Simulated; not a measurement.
Data sheet: SiNi₃ (DFT)

SiNi$_{3}$:
Space group Pm-3m (No. 221); a = b = c = 3.4643 Å, α = β = γ = 90.00°

| atom | site | symmetry | x | y | z |
|---|---|---|---|---|---|
| Si | 1a | m-3m | 0.0000 | 0.0000 | 0.0000 |
| Ni | 3c | 4/mm.m | 0.0000 | 0.5000 | 0.5000 |

Space group Pm-3m (No. 221), Cu3Au type; conventional cell a = 3.464 Å, b = 3.464 Å, c = 3.464 Å, α = 90.00°, β = 90.00°, γ = 90.00°.

Method: r²SCAN (plane waves, PAW). The cell and atoms are relaxed at this level. Other levels are named where they apply.

**Cell and energy**

```
Property                                                       Value
-----------------------------------------------------  -------------
Volume per atom                                             10.39 Å³
Density                                                   8.15 g/cm³
Formation energy from the elements (no fitted shifts)  -437 meV/atom
```

**Electronic structure**

```
Item                                                                         Value
------------------------------------  --------------------------------------------
Electronic character                                             metallic (no gap)
Density of states at the Fermi level  0.53 states/eV per atom (mean over ±0.08 eV)
```

**Magnetism**

```
Item                                              Result
--------------  ----------------------------------------
Magnetic order  non-magnetic (starting moments vanished)
```

**Mechanics**

```
Quantity                                                                      Result
--------------------------------------------  --------------------------------------
Bulk modulus (Birch–Murnaghan fit)                                           240 GPa
Pressure derivative B′                                                           4.8
Elastic constants (relaxed ions, GPa)                C11 = 360, C12 = 181, C44 = 149
Mechanical stability                          stable (all eigenvalues of C positive)
Hill bulk and shear moduli                                           240 and 122 GPa
Young's modulus                                                              313 GPa
Poisson's ratio                                                                 0.28
Debye temperature from the elastic constants                                   588 K
```

**Phonons**

```
Quantity                                       Result
-----------------------------  ----------------------
Highest zone-centre frequency               338 cm^-1
Zone-centre stability          no imaginary mode at Γ
```

**Charges**

```
Property                      Value
-------------  --------------------
Bader charges  Si +0.46, Ni -0.15 e
```

Measured values beside these (the calculation is for a static lattice, so differences also hold thermal and zero-point effects unless the basis says static lattice):

| quantity | measured | r²SCAN | basis and source |
|---|---|---|---|
| a (Å) | 3.510 | 3.464 | temperature not stated; as given in Metallic Nickel Silicides: Experiments and Theory for NiSi and First Principles Calculations for Other Phases, arXiv:1602.05840 |

The cell was relaxed with r²SCAN under the symmetry of its start. The workflow began spin-polarised and lost its moments. As this level gives no gap, shear constants depend on the k-mesh and smearing (Fermi–Dirac, 0.1 eV here). As this level gives no gap, phonon frequencies hold no LO–TO term and depend on the k-mesh and smearing (Fermi–Dirac, 0.1 eV here). The references are the lowest solids computed at this level, not always the standard phases.

Potentials: the later of the program's two PAW sets.
